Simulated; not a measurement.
# PS₂ (doublet): correlated methods under varied settings at distance S1–P2 = 1.528 Å

What do other methods and options give for PS₂ (doublet) at this geometry, and how long do they take?

Program: an electronic-structure code, Gaussian basis. Level of theory: the settings change from run to run. These are calculated values, not measurements.

40 further runs of the same task are left out: 4 for a known fault of the program, 30 that didn't finish, 6 set aside as unsound or not needed.

**1. What is computed**

The geometry derives from a PBE0/def2-TZVP stationary point (not a proven minimum). One bond is set to the value named and the two fragments are kept rigid.

3 atoms, charge 0, spin multiplicity 2.

Atoms are counted from 1 here; the program's logs count them from 0.

Bond lengths: S1–P2 1.528 Å, P2–S3 1.911 Å. Angles: S1–P2–S3 132.6°.

**2. BCCD on UHF/STO-3G**

Input file in.yaml:

```yaml
crystal:
  periodic: [false, false, false]
  atoms:
    - {symbol: S, position_ang: [0.000000, -0.147964, 1.517701]}
    - {symbol: P, position_ang: [0.000000, 0.465746, 0.118364]}
    - {symbol: S, position_ang: [0.000000, -0.301932, -1.632038]}
basis:
  gaussian: {orbitals: STO-3G}
magnetization: {spin_polarized: true, initial_magnetization: 1}
hamiltonian: {pseudopotentials: {relativity: none}}
correlation: {method: bccd, electrons: outside_noble_gas}
output: {forces: true}
```

The run is started by

```sh
$ dft run in.yaml --threads 1 --pin off --events-out ev --progress --plain --max-ram 2393MiB
```

What it wrote:

```text
Functional definition: HF
  name "HF"
  cite "Fock, Z. Phys. 61, 126 (1930) doi:10.1007/BF01340294"
  parent pbe
  exchange = exact_x
  correlation = 0
285 factors; integrals over basis functions are off by at most 1.1e-5 eV
mean field evaluation 1: about -30554.7417 eV, gradient 1.8e1 eV
mean field evaluation 2: about -30554.7689 eV, gradient 1.8e1 eV
mean field evaluation 4: about -30557.7634 eV, gradient 2.1e0 eV
mean field evaluation 8: about -30557.8647 eV, gradient 2.8e-1 eV
mean field evaluation 16: about -30557.9065 eV, gradient 2.1e-6 eV
mean field evaluation 32: about -30557.8751 eV, gradient 2.4e-2 eV
mean field evaluation 64: about -30556.6775 eV, gradient 8.3e-1 eV
mean field evaluation 96: about -30556.6889 eV, gradient 2.6e-3 eV
mean field evaluation 128: about -30556.4456 eV, gradient 4.0e-3 eV
mean field evaluation 160: about -30555.5348 eV, gradient 1.9e-1 eV
mean field evaluation 192: about -30555.3758 eV, gradient 1.1e-1 eV
mean field evaluation 224: about -30556.6882 eV, gradient 3.4e-3 eV
mean field evaluation 256: about -30555.3433 eV, gradient 3.6e0 eV
mean field evaluation 288: about -30556.0056 eV, gradient 5.4e-1 eV
mean field evaluation 320: about -30556.6882 eV, gradient 9.7e-6 eV
mean field evaluation 352: about -30556.4164 eV, gradient 7.1e-1 eV
mean field evaluation 384: about -30555.5356 eV, gradient 8.4e-4 eV
mean field evaluation 416: about -30555.4004 eV, gradient 2.2e0 eV
mean field evaluation 448: about -30555.3773 eV, gradient 5.6e-4 eV
mean field -30557.90650254 eV, -1122.9823510753 hartree, gradient 2.1e-6 eV, S^2 0.764860; 14 other end points of the search recorded, 0 dependent functions left out
determinant -30557.90650254 eV, -1122.9823510753 hartree, with singles and doubles -30560.70071891 eV, -1123.0850366331 hartree
determinant -30556.68815614 eV, -1122.9375776711 hartree, with singles and doubles -30558.79439508 eV, -1123.0149805243 hartree
determinant -30556.44341375 eV, -1122.9285835541 hartree, with singles and doubles -30558.52806247 eV, -1123.0051929814 hartree
determinant -30556.04202097 eV, -1122.9138326415 hartree, with singles and doubles -30558.47664684 eV, -1123.0033034918 hartree
determinant -30555.80834002 eV, -1122.9052450248 hartree, with singles and doubles -30558.55987600 eV, -1123.0063621072 hartree
determinant -30555.73998335 eV, -1122.9027329639 hartree, with singles and doubles -30558.50677678 eV, -1123.0044107469 hartree
determinant -30555.53563975 eV, -1122.8952234747 hartree, with singles and doubles -30557.34549273 eV, -1122.9617343452 hartree
determinant -30555.37726440 eV, -1122.8894032881 hartree, with singles and doubles -30557.20158484 eV, -1122.9564458278 hartree
15 core orbitals not correlated: weight in the atoms' cores, before any rotation towards them, 0.999 or more for the frozen orbitals, at most 0.000 for the correlated occupied ones
reference -30557.90650254 eV, -1122.9823510753 hartree; 9, 8 occupied and 3, 4 virtual orbitals, 285 factors
second order -2.35331125 eV of doubles, -0.00000000 eV of singles
cycle   1  -2.73918462 eV  change    5.5e-2 eV  update   3.2e-2
cycle   2  -2.75971247 eV  change   -2.1e-2 eV  update   1.5e-2
cycle   3  -2.75347725 eV  change    6.2e-3 eV  update   9.6e-3
cycle   4  -2.74824055 eV  change    5.2e-3 eV  update   7.2e-3
cycle   5  -2.74985380 eV  change   -1.6e-3 eV  update   4.7e-3
cycle   6  -2.74855624 eV  change    1.3e-3 eV  update   2.4e-3
cycle   7  -2.74793354 eV  change    6.2e-4 eV  update   6.7e-4
cycle   8  -2.74792439 eV  change    9.1e-6 eV  update   1.9e-4
cycle   9  -2.74790301 eV  change    2.1e-5 eV  update   7.1e-5
cycle  10  -2.74789232 eV  change    1.1e-5 eV  update   3.0e-5
cycle  11  -2.74789544 eV  change   -3.1e-6 eV  update   1.6e-5
cycle  12  -2.74789520 eV  change    2.4e-7 eV  update   9.2e-6
cycle  13  -2.74790063 eV  change   -5.4e-6 eV  update   4.6e-6
cycle  14  -2.74789888 eV  change    1.8e-6 eV  update   2.2e-6
cycle  15  -2.74789927 eV  change   -3.9e-7 eV  update   1.1e-6
cycle  16  -2.74789873 eV  change    5.3e-7 eV  update   5.8e-7
cycle  17  -2.74789891 eV  change   -1.8e-7 eV  update   3.5e-7
cycle  18  -2.74789892 eV  change   -1.3e-8 eV  update   1.9e-7
WARN: the results are in doubt because among natural orbitals full CI differs from the method by -0.190 eV
the calculation of the forces begins
Total energy: -30560.65440146 eV, -1123.0833344980 hartree
Atom 0 at     0.000000    -0.147964     1.517701 Å, force     0.000000   -16.235018    36.433127 eV/Å
Atom 1 at     0.000000     0.465746     0.118364 Å, force     0.000000    17.504209   -34.006698 eV/Å
Atom 2 at     0.000000    -0.301932    -1.632038 Å, force     0.000000    -1.269192    -2.426428 eV/Å
Dipole moment:    -0.000000     0.068529     0.176389 e Å
In doubt: among natural orbitals full CI differs from the method by -0.190 eV
```

Wall time 2.3 s (1 thread of Arm Neoverse V1, shared host).

From the report: ⟨S²⟩ of the determinant 0.765 (pure doublet: 0.75); correlation -2.7479 eV; largest double amplitude 0.10. The program marks this result as in doubt; its last lines say why.

**3. CCSD on UHF/STO-3G**

Input file in.yaml:

```yaml
crystal:
  periodic: [false, false, false]
  atoms:
    - {symbol: S, position_ang: [0.000000, -0.147964, 1.517701]}
    - {symbol: P, position_ang: [0.000000, 0.465746, 0.118364]}
    - {symbol: S, position_ang: [0.000000, -0.301932, -1.632038]}
basis:
  gaussian: {orbitals: STO-3G, point_charges: [{charge: -1.00, position_ang: [3.476, 0.623, 0.820]}]}
magnetization: {spin_polarized: true, initial_magnetization: 1}
correlation: {method: ccsd, electrons: valence}
scf: {omitted_lower_state_checks: [cluster_reference]}
```

Launched as before.

What it wrote:

```text
Functional definition: HF
  name "HF"
  cite "Fock, Z. Phys. 61, 126 (1930) doi:10.1007/BF01340294"
  parent pbe
  exchange = exact_x
  correlation = 0
these checks for a lower state are left out or cut short: cluster_reference
285 factors; integrals over basis functions are off by at most 1.1e-5 eV
mean field evaluation 1: about -30554.9139 eV, gradient 1.8e1 eV
mean field evaluation 2: about -30554.9408 eV, gradient 1.8e1 eV
mean field evaluation 4: about -30558.1731 eV, gradient 2.1e0 eV
mean field evaluation 8: about -30558.2682 eV, gradient 2.4e-1 eV
mean field evaluation 16: about -30558.2888 eV, gradient 8.3e-7 eV
mean field evaluation 32: about -30558.0630 eV, gradient 1.1e0 eV
mean field evaluation 64: about -30558.2551 eV, gradient 1.0e-1 eV
mean field -30558.28876452 eV, -1122.9963989442 hartree, gradient 8.3e-7 eV, S^2 0.768771; 8 other end points of the search recorded, 0 dependent functions left out
15 core orbitals not correlated: weight in the atoms' cores, before any rotation towards them, 0.999 or more for the frozen orbitals, at most 0.000 for the correlated occupied ones
reference -30558.28876452 eV, -1122.9963989442 hartree; 9, 8 occupied and 3, 4 virtual orbitals, 285 factors
second order -2.39862871 eV of doubles, -0.00000000 eV of singles
cycle   1  -2.51081087 eV  change   -1.1e-1 eV  update   9.3e-2
cycle   2  -2.67035102 eV  change   -1.6e-1 eV  update   3.7e-2
cycle   3  -2.73889820 eV  change   -6.9e-2 eV  update   2.7e-2
cycle   4  -2.74933793 eV  change   -1.0e-2 eV  update   1.1e-2
cycle   5  -2.75247655 eV  change   -3.1e-3 eV  update   6.3e-3
cycle   6  -2.75399292 eV  change   -1.5e-3 eV  update   3.6e-3
cycle   7  -2.75421608 eV  change   -2.2e-4 eV  update   1.7e-3
cycle   8  -2.75496642 eV  change   -7.5e-4 eV  update   5.7e-4
cycle   9  -2.75495602 eV  change    1.0e-5 eV  update   2.3e-4
cycle  10  -2.75489829 eV  change    5.8e-5 eV  update   9.4e-5
cycle  11  -2.75489568 eV  change    2.6e-6 eV  update   4.9e-5
cycle  12  -2.75488850 eV  change    7.2e-6 eV  update   2.0e-5
WARN: the results are in doubt because among natural orbitals full CI differs from the method by -0.132 eV
Total energy: -30561.04365303 eV, -1123.0976392293 hartree
In doubt: among natural orbitals full CI differs from the method by -0.132 eV
Checks for a lower state left out: cluster_reference
```

Run time: 0.69 s. Hardware: 1 thread of Arm Neoverse V1, shared host.

From the report: ⟨S²⟩ of the determinant 0.769 (pure doublet: 0.75); correlation -2.7549 eV; T1 0.032; largest double amplitude 0.10. Mind the lines of doubt at the end of the log.

**4. BCCD on ROHF/cc-pVDZ**

Input file in.yaml:

```yaml
crystal:
  periodic: [false, false, false]
  atoms:
    - {symbol: S, position_ang: [0.000000, -0.147964, 1.517701]}
    - {symbol: P, position_ang: [0.000000, 0.465746, 0.118364]}
    - {symbol: S, position_ang: [0.000000, -0.301932, -1.632038]}
basis:
  gaussian: {orbitals: cc-pVDZ}
magnetization: {spin_polarized: false, initial_magnetization: 1}
correlation: {method: bccd, electrons: outside_noble_gas, diis_vectors: 12}
```

Same command.

What it wrote:

```text
Functional definition: HF
  name "HF"
  cite "Fock, Z. Phys. 61, 126 (1930) doi:10.1007/BF01340294"
  parent pbe
  exchange = exact_x
  correlation = 0
576 factors; integrals over basis functions are off by at most 9.8e-4 eV
mean field evaluation 1: about -30900.4821 eV, gradient 1.7e1 eV
mean field evaluation 2: about -30900.4990 eV, gradient 1.7e1 eV
mean field evaluation 4: about -30901.6074 eV, gradient 2.1e0 eV
mean field evaluation 8: about -30901.6409 eV, gradient 1.5e-1 eV
mean field evaluation 16: about -30901.0034 eV, gradient 1.3e1 eV
mean field evaluation 32: about -30899.6009 eV, gradient 4.2e0 eV
mean field evaluation 64: about -30899.5280 eV, gradient 1.3e-1 eV
mean field -30901.64157136 eV, -1135.6143818626 hartree, gradient 2.4e-6 eV, S^2 0.750000; 2 other end points of the search recorded, 0 dependent functions left out
mean field evaluation 96: about -30900.5093 eV, gradient 1.3e1 eV
determinant -30901.64157136 eV, -1135.6143818626 hartree, with singles and doubles -30911.89608761 eV, -1135.9912283841 hartree
determinant -30899.52809496 eV, -1135.5367130373 hartree, with singles and doubles -30909.52107672 eV, -1135.9039483436 hartree
determinant -30898.98616043 eV, -1135.5167973106 hartree, with singles and doubles -30909.43876980 eV, -1135.9009236199 hartree
15 core orbitals not correlated: weight in the atoms' cores, before any rotation towards them, 1.000 or more for the frozen orbitals, at most 0.000 for the correlated occupied ones
reference -30901.64157136 eV, -1135.6143818626 hartree; 9, 8 occupied and 30, 31 virtual orbitals, 576 factors
second order -9.50678396 eV of doubles, -0.08054069 eV of singles
cycle   1  -10.23389936 eV  change    2.1e-2 eV  update   1.7e-2
cycle   2  -10.23756459 eV  change   -3.7e-3 eV  update   6.4e-3
cycle   3  -10.23843179 eV  change   -8.7e-4 eV  update   2.7e-3
cycle   4  -10.23646664 eV  change    2.0e-3 eV  update   1.7e-3
cycle   5  -10.23676061 eV  change   -2.9e-4 eV  update   1.2e-3
cycle   6  -10.23728124 eV  change   -5.2e-4 eV  update   6.3e-4
cycle   7  -10.23692236 eV  change    3.6e-4 eV  update   2.6e-4
cycle   8  -10.23693277 eV  change   -1.0e-5 eV  update   1.2e-4
cycle   9  -10.23691220 eV  change    2.1e-5 eV  update   4.7e-5
cycle  10  -10.23691968 eV  change   -7.5e-6 eV  update   1.9e-5
Total energy: -30911.87849104 eV, -1135.9905817219 hartree
```

Run time: 4.1 s. Hardware: 1 thread of Arm Neoverse V1, shared host.

From the report: correlation -10.2369 eV; largest double amplitude 0.07.

**5. CCSD on ROHF/def2-SVP**

Edit in.yaml of step 4 so:

```diff
@@ -7,4 +7,5 @@
 basis:
-  gaussian: {orbitals: cc-pVDZ}
+  gaussian: {orbitals: def2-SVP}
 magnetization: {spin_polarized: false, initial_magnetization: 1}
-correlation: {method: bccd, electrons: outside_noble_gas, diis_vectors: 12}
+hamiltonian: {pseudopotentials: {relativity: none}}
+correlation: {method: ccsd, electrons: outside_noble_gas}
```

The command is unchanged.

What it wrote:

```text
Functional definition: HF
  name "HF"
  cite "Fock, Z. Phys. 61, 126 (1930) doi:10.1007/BF01340294"
  parent pbe
  exchange = exact_x
  correlation = 0
474 factors; integrals over basis functions are off by at most 1.0e-3 eV
mean field evaluation 1: about -30890.7192 eV, gradient 1.7e1 eV
mean field evaluation 2: about -30890.7286 eV, gradient 1.7e1 eV
mean field evaluation 4: about -30891.8557 eV, gradient 2.0e0 eV
mean field evaluation 8: about -30891.8857 eV, gradient 9.0e-3 eV
mean field evaluation 16: about -30891.8446 eV, gradient 2.0e0 eV
mean field evaluation 32: about -30889.5880 eV, gradient 7.6e0 eV
mean field evaluation 64: about -30889.8362 eV, gradient 1.1e-2 eV
mean field -30891.88567945 eV, -1135.2558594478 hartree, gradient 2.0e-6 eV, S^2 0.750000; 2 other end points of the search recorded, 0 dependent functions left out
mean field evaluation 96: about -30892.0282 eV, gradient 4.5e-1 eV
determinant -30891.88567945 eV, -1135.2558594478 hartree, with singles and doubles -30902.12673300 eV, -1135.6322112238 hartree
determinant -30889.83625005 eV, -1135.1805443064 hartree, with singles and doubles -30899.82801722 eV, -1135.5477349772 hartree
determinant -30889.18030450 eV, -1135.1564387519 hartree, with singles and doubles -30899.61443080 eV, -1135.5398858208 hartree
15 core orbitals not correlated: weight in the atoms' cores, before any rotation towards them, 1.000 or more for the frozen orbitals, at most 0.000 for the correlated occupied ones
reference -30891.88567945 eV, -1135.2558594478 hartree; 9, 8 occupied and 30, 31 virtual orbitals, 474 factors
second order -9.47600135 eV of doubles, -0.07747470 eV of singles
cycle   1  -10.24161679 eV  change   -5.6e-4 eV  update   2.9e-3
cycle   2  -10.24270665 eV  change   -1.1e-3 eV  update   2.4e-3
cycle   3  -10.24205077 eV  change    6.6e-4 eV  update   1.1e-3
cycle   4  -10.24285118 eV  change   -8.0e-4 eV  update   4.6e-4
cycle   5  -10.24314543 eV  change   -2.9e-4 eV  update   1.1e-4
cycle   6  -10.24315848 eV  change   -1.3e-5 eV  update   4.7e-5
cycle   7  -10.24308300 eV  change    7.5e-5 eV  update   2.0e-5
cycle   8  -10.24307398 eV  change    9.0e-6 eV  update   7.5e-6
Total energy: -30902.12875344 eV, -1135.6322854736 hartree
```

It took 3.1 s on 1 thread of Arm Neoverse V1, shared host.

From the report: correlation -10.2431 eV; T1 0.026; largest double amplitude 0.07.

**6. CISD/def2-SVPD**

Input file in.yaml:

```yaml
crystal:
  periodic: [false, false, false]
  atoms:
    - {symbol: S, position_ang: [0.000000, -0.147964, 1.517701]}
    - {symbol: P, position_ang: [0.000000, 0.465746, 0.118364]}
    - {symbol: S, position_ang: [0.000000, -0.301932, -1.632038]}
basis:
  gaussian: {orbitals: def2-SVPD}
magnetization: {spin_polarized: false, initial_magnetization: 1}
correlation: {active_space: {ras: {orbitals: [8, 1, 54], electrons: 17, max_holes: 2, max_particles: 2}, fixed_orbitals: true}}
```

The command is unchanged.

What it wrote:

```text
Functional definition: HF
  name "HF"
  cite "Fock, Z. Phys. 61, 126 (1930) doi:10.1007/BF01340294"
  parent pbe
  exchange = exact_x
  correlation = 0
705 factors; integrals over basis functions are off by at most 7.9e-4 eV
mean field evaluation 1: about -30891.0117 eV, gradient 1.8e1 eV
mean field evaluation 2: about -30891.0177 eV, gradient 1.8e1 eV
mean field evaluation 4: about -30892.2512 eV, gradient 2.2e0 eV
mean field evaluation 8: about -30892.2931 eV, gradient 1.6e-1 eV
mean field evaluation 16: about -30892.1293 eV, gradient 1.9e0 eV
mean field -30892.29402611 eV, -1135.2708659108 hartree, gradient 7.6e-6 eV, S^2 0.750000; 1 other end points of the search recorded, 0 dependent functions left out
reference -30892.29402611 eV, -1135.2708659108 hartree; 24, 23 occupied and 54, 55 virtual orbitals, 705 factors
state -30901.75929372 eV, -1135.6187080795 hartree
Total energy: -30901.75929372 eV, -1135.6187080795 hartree
```

Wall time 29 s (1 thread of Arm Neoverse V1, shared host).

From the report: 246,625 determinants.

**7. The runs in one table**

Where basis and cores are those of an earlier UCCSDT(Q)/cc-pVDZ run (-30912.3939 eV), and the state is the same kind, the miss against it is given. † marks a result that the program doubts.

```tsv
level	correlated	functions	energy (eV)	from UCCSDT(Q) (meV)	time
BCCD on UHF/STO-3G †	outside noble gas	27	-30560.6544		2.3 s
CCSD on UHF/STO-3G (beside a point charge) †	valence	27	-30561.0437		0.69 s
BCCD on ROHF/cc-pVDZ	outside noble gas	54	-30911.8785	515.4	4.1 s
CCSD on ROHF/def2-SVP	outside noble gas	54	-30902.1288		3.1 s
CISD/def2-SVPD	outside noble gas	78	-30901.7593		29 s
```

**8. Outcome**

```
quantity                                                 value
    runs                                                     5
quickest  CCSD on UHF/STO-3G (beside a point charge) †, 0.69 s
 slowest                                  CISD/def2-SVPD, 29 s
```

Total energies in different bases, with other cores or another treatment of relativity can't be set against each other. CISD/def2-SVPD took 42 times as long as CCSD on UHF/STO-3G (beside a point charge) †; the jobs differ in more than the method.
